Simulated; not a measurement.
Rock-salt BaSe was calculated with RPBE (plane waves, PAW).

Settings: plane-wave cutoff 520 eV, 10×10×10 k mesh, Fermi–Dirac smearing 0.01 eV, scalar-relativistic PAW data made under PBE.

Equation-of-state points:

```tsv
V (Å³/atom)	E − E_lowest (meV/atom)	P (GPa)
36.118	15.22	2.244
36.887	6.49	1.411
37.655	1.55	0.663
38.424	0.00	-0.007
39.192	1.50	-0.608
39.961	5.73	-1.148
40.729	12.42	-1.632
```

Task: Estimate the bulk modulus and its pressure derivative from these points.

Result: V0 = 38.416 Å³/atom, B0 = 31.8 GPa, B′ = 4.4 (fit to the energies at full precision).

Measured, for comparison: equilibrium volume per atom 35.85 Å³/atom (room temperature, no zero-point or thermal correction; as tabulated in Lucero et al. (2012), arXiv:1111.4515). Computed (rounded) less measured: equilibrium volume per atom +7.2 %.

Spin–orbit coupling is not included.

Computed values are for the static lattice.

The result took very roughly 70 core-seconds.

The program is a code for electronic structure.
